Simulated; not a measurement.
# NO+ (singlet): one geometry, many settings

Aim: run NO+ (singlet) at one geometry under a spread of methods and options, and see what each costs and gives.

The runs use an electronic-structure code, Gaussian basis; the settings change from run to run.

9 further runs of the same task are left out: 2 that didn't finish, 7 set aside as unsound or not needed. Runs told in other sessions of the task aren't counted.

**1. The system**

The geometry is a PBE0/def2-TZVP stationary point (not a proven minimum) of the parent state, kept for this charge and spin.

2 atoms, charge 1, spin multiplicity 1.

Atoms are counted from 1 here; the program's logs count them from 0.

Bond lengths: N1–O2 1.268 Å.

Coordinates:

```xyz
2

N     0.0000    0.0000    0.0000
O     0.0000    0.0000    1.2679
```

**2. HF/def2-mTZVP**

The input, in.yaml:

```yaml
crystal:
  periodic: [false, false, false]
  atoms:
    - {symbol: N, position_ang: [0.000000, 0.000000, 0.000000]}
    - {symbol: O, position_ang: [0.000000, 0.000000, 1.267900]}
basis:
  gaussian: {orbitals: def2-mTZVP}
total_charge: 1
magnetization: {spin_polarized: false}
hamiltonian: {xc: hf}
scf: {lower_state_search: full}
output: {forces: true, orbitals: {seedname: orbitals}}
```

On the command line:

```bash
dft run in.yaml --threads 1 --pin off --events-out ev --progress --plain --max-ram 2393MiB
```

The program printed:

```text
Functional definition: HF
  name "HF"
  cite "Fock, Z. Phys. 61, 126 (1930) doi:10.1007/BF01340294"
  parent pbe
  exchange = exact_x
  correlation = 0
383 factors; their error is unknown
mean field evaluation 1: about -3500.3623 eV, gradient 5.5e1 eV
mean field evaluation 2: about -3490.5097 eV, gradient 9.6e1 eV
mean field evaluation 4: about -3505.5991 eV, gradient 8.9e-1 eV
mean field evaluation 8: about -3505.6027 eV, gradient 4.4e-2 eV
mean field -3505.65086770 eV, -128.8302931725 hartree, gradient 1.8e-5 eV, S^2 0.000000; 0 other end points of the search recorded, 0 dependent functions left out
the calculation of the forces begins
reference -3505.65086770 eV, -128.8302931725 hartree; 7, 7 occupied and 36, 36 virtual orbitals, 383 factors
Total energy: -3505.65086770 eV, -128.8302931725 hartree
Atom 0 at     0.000000     0.000000     0.000000 Å, force    -0.000000    -0.000000    22.862370 eV/Å
Atom 1 at     0.000000     0.000000     1.267900 Å, force     0.000000     0.000000   -22.862370 eV/Å
Dipole moment:    -0.000000    -0.000000    -0.273940 e Å
```

Run time: 0.15 s. Hardware: 1 thread of Arm Neoverse V1, shared host.

**3. MP2 on RHF/6-31++G****

The input, in.yaml:

```yaml
crystal:
  periodic: [false, false, false]
  atoms:
    - {symbol: N, position_ang: [0.000000, 0.000000, 0.000000]}
    - {symbol: O, position_ang: [0.000000, 0.000000, 1.267900]}
basis:
  gaussian: {orbitals: "6-31++G**"}
total_charge: 1
magnetization: {spin_polarized: false}
correlation: {method: mp2, electrons: outside_noble_gas}
```

Same command.

The program printed, cut to the lines that bear on the results:

```text
Functional definition: HF
  name "HF"
  cite "Fock, Z. Phys. 61, 126 (1930) doi:10.1007/BF01340294"
  parent pbe
[...]
343 factors; integrals over basis functions are off by at most 1.2e-3 eV
[...]
mean field -3504.42801461 eV, -128.7853541503 hartree, gradient 6.9e-7 eV, S^2 0.000000; 0 other end points of the search recorded, 0 dependent functions left out; unrestricted orbitals would lower it
[...]
unrestricted determinant -3505.69202460 eV, -128.8318056606 hartree, S^2 1.1067
2 core orbitals not correlated: weight in the atoms' cores, before any rotation towards them, 1.000 or more for the frozen orbitals, at most 0.000 for the correlated occupied ones
reference -3504.42801461 eV, -128.7853541503 hartree; 5, 5 occupied and 31, 31 virtual orbitals, 343 factors
second order -11.54507860 eV of doubles, -0.00000000 eV of singles
Total energy: -3515.97309321 eV, -129.2096279634 hartree
```

Wall time 0.21 s (1 thread of Arm Neoverse V1, shared host).

**4. CCSD on UHF/def2-SVP**

The input, in.yaml:

```yaml
crystal:
  periodic: [false, false, false]
  atoms:
    - {symbol: N, position_ang: [0.000000, 0.000000, 0.000000]}
    - {symbol: O, position_ang: [0.000000, 0.000000, 1.267900]}
basis:
  gaussian: {orbitals: def2-SVP}
total_charge: 1
magnetization: {spin_polarized: true, initial_magnetization: 0}
hamiltonian: {pseudopotentials: {relativity: scalar}}
correlation: {method: ccsd, electrons: outside_noble_gas}
```

Launched as before.

The program printed, cut to the lines that bear on the results:

```text
Functional definition: HF
  name "HF"
  cite "Fock, Z. Phys. 61, 126 (1930) doi:10.1007/BF01340294"
  parent pbe
[...]
270 factors; integrals over basis functions are off by at most 1.3e-3 eV
[...]
mean field -3504.57711797 eV, -128.7908335977 hartree, gradient 2.3e-6 eV, S^2 1.118800; 6 other end points of the search recorded, 0 dependent functions left out
determinant -3504.57711797 eV, -128.7908335977 hartree, with singles and doubles -3513.94510493 eV, -129.1351007685 hartree
determinant -3503.26922776 eV, -128.7427695190 hartree, with singles and doubles -3513.96524180 eV, -129.1358407849 hartree
determinant -3504.57711797 eV, -128.7908335977 hartree, with singles and doubles -3513.98241273 eV, -129.1364718051 hartree
determinant -3503.26922776 eV, -128.7427695190 hartree, with singles and doubles -3513.96108739 eV, -129.1356881132 hartree
2 core orbitals not correlated: weight in the atoms' cores, before any rotation towards them, 1.000 or more for the frozen orbitals, at most 0.000 for the correlated occupied ones
reference -3503.26922776 eV, -128.7427695190 hartree; 5, 5 occupied and 21, 21 virtual orbitals, 270 factors
second order -11.66693967 eV of doubles, -0.00000000 eV of singles
cycle   1  -10.69186935 eV  change   -9.7e-6 eV  update   1.7e-6
cycle   2  -10.69186786 eV  change    1.5e-6 eV  update   8.3e-7
WARN: the results are in doubt because among natural orbitals full CI differs from the method by -0.328 eV
Total energy: -3513.96109562 eV, -129.1356884157 hartree
Relativity: scalar
In doubt: among natural orbitals full CI differs from the method by -0.328 eV
```

It took 0.93 s on 1 thread of Arm Neoverse V1, shared host.

From the report: ⟨S²⟩ of the determinant 0.000 (pure singlet: 0.00); correlation -10.6919 eV; T1 0.035; largest double amplitude 0.15. The program marks this result as in doubt; its last lines say why.

**5. BCCD(T) on UHF/6-31G**

The input, in.yaml:

```yaml
crystal:
  periodic: [false, false, false]
  atoms:
    - {symbol: N, position_ang: [0.000000, 0.000000, 0.000000]}
    - {symbol: O, position_ang: [0.000000, 0.000000, 1.267900]}
basis:
  gaussian: {orbitals: 6-31G}
total_charge: 1
magnetization: {spin_polarized: true, initial_magnetization: 0}
correlation: {method: bccd_t, electrons: outside_noble_gas}
accuracy: high
```

Same command.

The program printed, cut to the lines that bear on the results:

```text
Functional definition: HF
  name "HF"
  cite "Fock, Z. Phys. 61, 126 (1930) doi:10.1007/BF01340294"
  parent pbe
[...]
355 factors; integrals over basis functions are off by at most 3.6e-9 eV
[...]
mean field -3503.60330903 eV, -128.7550467794 hartree, gradient 2.5e-8 eV, S^2 1.191361; 10 other end points of the search recorded, 0 dependent functions left out
2 core orbitals not correlated: weight in the atoms' cores, before any rotation towards them, 1.000 or more for the frozen orbitals, at most 0.000 for the correlated occupied ones
reference -3503.60330903 eV, -128.7550467794 hartree; 5, 5 occupied and 11, 11 virtual orbitals, 355 factors
second order -4.68006746 eV of doubles, -0.00000000 eV of singles
cycle   1  -4.98720400 eV  change   -3.1e-1 eV  update   1.5e-1
[...]
cycle  35  -6.73399776 eV  change  -9.1e-10 eV  update  2.0e-10
perturbative correction -0.66241901 eV, -0.0243434496 hartree
WARN: the results are in doubt because among natural orbitals full CI differs from the method by -0.160 eV
Total energy: -3510.99972581 eV, -129.0268600823 hartree
In doubt: among natural orbitals full CI differs from the method by -0.160 eV
```

Run time: 1 s. Hardware: 1 thread of Arm Neoverse V1, shared host.

From the report: ⟨S²⟩ of the determinant 1.191 (pure singlet: 0.00); correlation -7.3964 eV; largest double amplitude 0.16. Mind the lines of doubt at the end of the log.

**6. CISD/pcseg-2**

The input, in.yaml:

```yaml
crystal:
  periodic: [false, false, false]
  atoms:
    - {symbol: N, position_ang: [0.000000, 0.000000, 0.000000]}
    - {symbol: O, position_ang: [0.000000, 0.000000, 1.267900]}
basis:
  gaussian: {orbitals: pcseg-2, fitting: {mean_field: def2-universal-jkfit}}
total_charge: 1
correlation: {active_space: {ras: {orbitals: [7, 0, 53], electrons: 14, max_holes: 2, max_particles: 2}, fixed_orbitals: true}}
output: {forces: true}
```

Same command.

The program printed:

```text
Functional definition: HF
  name "HF"
  cite "Fock, Z. Phys. 61, 126 (1930) doi:10.1007/BF01340294"
  parent pbe
  exchange = exact_x
  correlation = 0
154 factors; integrals over basis functions are off by at most 6.1e-1 eV
mean field evaluation 1: about -3500.4106 eV, gradient 5.5e1 eV
mean field evaluation 2: about -3490.9030 eV, gradient 9.4e1 eV
mean field evaluation 4: about -3505.6198 eV, gradient 8.9e-1 eV
mean field evaluation 8: about -3505.6235 eV, gradient 2.3e-6 eV
mean field -3505.62349508 eV, -128.8292872471 hartree, gradient 2.3e-6 eV, S^2 0.000000; 0 other end points of the search recorded, 0 dependent functions left out
reference -3505.62349508 eV, -128.8292872471 hartree; 7, 7 occupied and 53, 53 virtual orbitals, 154 factors
state -3516.89568278 eV, -129.2435325045 hartree
the calculation of the forces begins
Total energy: -3516.89568278 eV, -129.2435325045 hartree
Atom 0 at     0.000000     0.000000     0.000000 Å, force    -0.000000    -0.000000    18.125376 eV/Å
Atom 1 at     0.000000     0.000000     1.267900 Å, force     0.000000     0.000000   -18.125376 eV/Å
Dipole moment:    -0.000000     0.000000    -0.176455 e Å
```

Run time: 5.5 s. Hardware: 1 thread of Arm Neoverse V1, shared host; peak memory 0.41 GiB.

From the report: 52,718 determinants.

**7. CCSDT(Q)/B on RHF/6-31G**

The input, in.yaml:

```yaml
crystal:
  periodic: [false, false, false]
  atoms:
    - {symbol: N, position_ang: [0.000000, 0.000000, 0.000000]}
    - {symbol: O, position_ang: [0.000000, 0.000000, 1.267900]}
basis:
  gaussian: {orbitals: 6-31G}
total_charge: 1
magnetization: {spin_polarized: false}
correlation: {method: ccsdt_q_b, electrons: outside_noble_gas}
output: {forces: true}
```

Launched as before.

The program printed, cut to the lines that bear on the results:

```text
Functional definition: HF
  name "HF"
  cite "Fock, Z. Phys. 61, 126 (1930) doi:10.1007/BF01340294"
  parent pbe
[...]
341 factors; integrals over basis functions are off by at most 2.6e-8 eV
[...]
mean field -3502.07468649 eV, -128.6988709370 hartree, gradient 2.9e-6 eV, S^2 0.000000; 0 other end points of the search recorded, 0 dependent functions left out; unrestricted orbitals would lower it
[...]
unrestricted determinant -3503.60330899 eV, -128.7550467777 hartree, S^2 1.1914
2 core orbitals not correlated: weight in the atoms' cores, before any rotation towards them, 1.000 or more for the frozen orbitals, at most 0.000 for the correlated occupied ones
reference -3502.07468649 eV, -128.6988709370 hartree; 5, 5 occupied and 11, 11 virtual orbitals, 341 factors
second order -9.93104628 eV of doubles, -0.00000000 eV of singles
cycle   1  -6.76925480 eV  change     3.2e0 eV  update   2.8e-1
[...]
cycle  16  -8.89395397 eV  change    1.7e-7 eV  update   9.2e-8
perturbative correction -0.11081688 eV, -0.0040724451 hartree
[...]
Total energy: -3511.07945733 eV, -129.0297901618 hartree
Atom 0 at     0.000000     0.000000     0.000000 Å, force    -0.000000    -0.000000     9.923358 eV/Å
Atom 1 at     0.000000     0.000000     1.267900 Å, force    -0.000000    -0.000000    -9.923358 eV/Å
Dipole moment:     0.000000     0.000000    -0.154505 e Å
```

Wall time 3.6 s (1 thread of Arm Neoverse V1, shared host).

From the report: correlation -9.0048 eV; T1 0.030; largest double amplitude 0.18.

**8. CISD/x2c-TZVPPall**

The input, in.yaml:

```yaml
crystal:
  periodic: [false, false, false]
  atoms:
    - {symbol: N, position_ang: [0.000000, 0.000000, 0.000000]}
    - {symbol: O, position_ang: [0.000000, 0.000000, 1.267900]}
basis:
  gaussian: {orbitals: x2c-TZVPPall}
total_charge: 1
correlation: {active_space: {ras: {orbitals: [5, 0, 55], electrons: 10, max_holes: 2, max_particles: 2}, fixed_orbitals: true}}
accuracy: high
scf: {lower_state_search: full}
output: {forces: true}
```

Same command.

The program printed, cut to the lines that bear on the results:

```text
Functional definition: HF
  name "HF"
  cite "Fock, Z. Phys. 61, 126 (1930) doi:10.1007/BF01340294"
  parent pbe
[...]
896 factors; integrals over basis functions are off by at most 3.9e-9 eV
[...]
mean field -3508.05608122 eV, -128.9186831389 hartree, gradient 2.6e-8 eV, S^2 0.000000; 0 other end points of the search recorded, 0 dependent functions left out
reference -3508.05608122 eV, -128.9186831389 hartree; 7, 7 occupied and 55, 55 virtual orbitals, 896 factors
state -3519.23538749 eV, -129.3295150667 hartree
[...]
Total energy: -3519.23538749 eV, -129.3295150667 hartree
Relativity: scalar
Atom 0 at     0.000000     0.000000     0.000000 Å, force     0.000000     0.000000    18.063168 eV/Å
Atom 1 at     0.000000     0.000000     1.267900 Å, force    -0.000000    -0.000000   -18.063168 eV/Å
Dipole moment:     0.000000    -0.000000    -0.176283 e Å
```

Run time: 6.5 s. Hardware: 1 thread of Arm Neoverse V1, shared host; peak memory 0.43 GiB.

From the report: 28,082 determinants.

**9. CCSD(T) on RHF/cc-pVTZ-DK**

The input, in.yaml:

```yaml
crystal:
  periodic: [false, false, false]
  atoms:
    - {symbol: N, position_ang: [0.000000, 0.000000, 0.000000]}
    - {symbol: O, position_ang: [0.000000, 0.000000, 1.267900]}
basis:
  gaussian: {orbitals: cc-pVTZ-DK}
total_charge: 1
magnetization: {spin_polarized: false}
correlation: {method: ccsd_t, electrons: outside_noble_gas}
scf: {lower_state_search: off}
```

Launched as before.

The program printed, cut to the lines that bear on the results:

```text
Functional definition: HF
  name "HF"
  cite "Fock, Z. Phys. 61, 126 (1930) doi:10.1007/BF01340294"
  parent pbe
[...]
367 factors; integrals over basis functions are off by at most 7.7e-4 eV
[...]
mean field -3507.91351862 eV, -128.9134440601 hartree, gradient 1.2e-6 eV, S^2 0.000000; 0 other end points of the search recorded, 0 dependent functions left out
2 core orbitals not correlated: weight in the atoms' cores, before any rotation towards them, 1.000 or more for the frozen orbitals, at most 0.000 for the correlated occupied ones
reference -3507.91351862 eV, -128.9134440601 hartree; 5, 5 occupied and 53, 53 virtual orbitals, 367 factors
second order -13.40251943 eV of doubles, -0.00000000 eV of singles
cycle   1  -10.82983154 eV  change     2.6e0 eV  update   2.3e-1
[...]
cycle  10  -12.29596331 eV  change    8.6e-7 eV  update   4.1e-6
perturbative correction -0.89737792 eV, -0.0329780302 hartree
Total energy: -3521.10685985 eV, -129.3982904075 hartree
Relativity: scalar
Checks for a lower state left out: stability, starts, cluster_reference, orbital_swaps, neighbouring_geometries, increment
```

It took 0.48 s on 1 thread of Arm Neoverse V1, shared host.

From the report: correlation -13.1933 eV; T1 0.034; largest double amplitude 0.14.

**10. MP2 on UHF/6-31G**

The input, in.yaml:

```yaml
crystal:
  periodic: [false, false, false]
  atoms:
    - {symbol: N, position_ang: [0.000000, 0.000000, 0.000000]}
    - {symbol: O, position_ang: [0.000000, 0.000000, 1.267900]}
basis:
  gaussian: {orbitals: 6-31G}
total_charge: 1
magnetization: {spin_polarized: true, initial_magnetization: 0}
correlation: {method: mp2, electrons: valence}
output: {forces: true}
```

Launched as before.

The program printed, cut to the lines that bear on the results:

```text
Functional definition: HF
  name "HF"
  cite "Fock, Z. Phys. 61, 126 (1930) doi:10.1007/BF01340294"
  parent pbe
[...]
212 factors; integrals over basis functions are off by at most 8.9e-5 eV
[...]
mean field -3503.60326915 eV, -128.7550453135 hartree, gradient 1.3e-6 eV, S^2 1.191357; 9 other end points of the search recorded, 0 dependent functions left out
2 core orbitals not correlated: weight in the atoms' cores, before any rotation towards them, 1.000 or more for the frozen orbitals, at most 0.000 for the correlated occupied ones
reference -3503.60326915 eV, -128.7550453135 hartree; 5, 5 occupied and 11, 11 virtual orbitals, 212 factors
second order -4.68003956 eV of doubles, -0.00000000 eV of singles
[...]
Total energy: -3508.28330871 eV, -128.9270335952 hartree
Atom 0 at     0.000000     0.000000     0.000000 Å, force     0.000000    -0.000000    15.459090 eV/Å
Atom 1 at     0.000000     0.000000     1.267900 Å, force    -0.000000     0.000000   -15.459090 eV/Å
Dipole moment:     0.000000    -0.000000    -0.286107 e Å
```

It took 0.27 s on 1 thread of Arm Neoverse V1, shared host.

From the report: ⟨S²⟩ of the determinant 1.191 (pure singlet: 0.00). The determinant of MP2 (⟨S²⟩ 1.19) is far from a pure spin state, so its energy mixes those of several spin states; that is harmless only where they are near-degenerate.

**11. The runs in one table**

Where basis and cores are those of an earlier FCI/6-31G run (-3511.0896 eV), and the records show the same count of frozen orbitals and kind of state, the miss against it is given; a blank cell means that this couldn't be shown. † marks a result that the program doubts.

```
                                  level         correlated  functions  energy (eV)  from FCI (meV)    time
                          HF/def2-mTZVP                            43   -3505.6509                  0.15 s
                   MP2 on RHF/6-31++G**  outside noble gas         38   -3515.9731                  0.21 s
CCSD on UHF/def2-SVP (relativity set) †  outside noble gas         28   -3513.9611                  0.93 s
                 BCCD(T) on UHF/6-31G †  outside noble gas         18   -3510.9997            89.9     1 s
                           CISD/pcseg-2                all         60   -3516.8957                   5.5 s
                CCSDT(Q)/B on RHF/6-31G  outside noble gas         18   -3511.0795            10.2   3.6 s
                      CISD/x2c-TZVPPall  outside noble gas         62   -3519.2354                   6.5 s
              CCSD(T) on RHF/cc-pVTZ-DK  outside noble gas         60   -3521.1069                  0.48 s
                       MP2 on UHF/6-31G            valence         18   -3508.2833          2806.3  0.27 s
```

**12. Summary of results**

| quantity | value |
| --- | --- |
| runs | 9 |
| quickest | HF/def2-mTZVP, 0.15 s |
| slowest | CISD/x2c-TZVPPall, 6.5 s |

Total energies in different bases, with other cores or another treatment of relativity can't be set against each other. CISD/x2c-TZVPPall took 44 times as long as HF/def2-mTZVP; the jobs differ in more than the method. Among the correlated runs with a miss given, it spans +10 to +2806 meV.
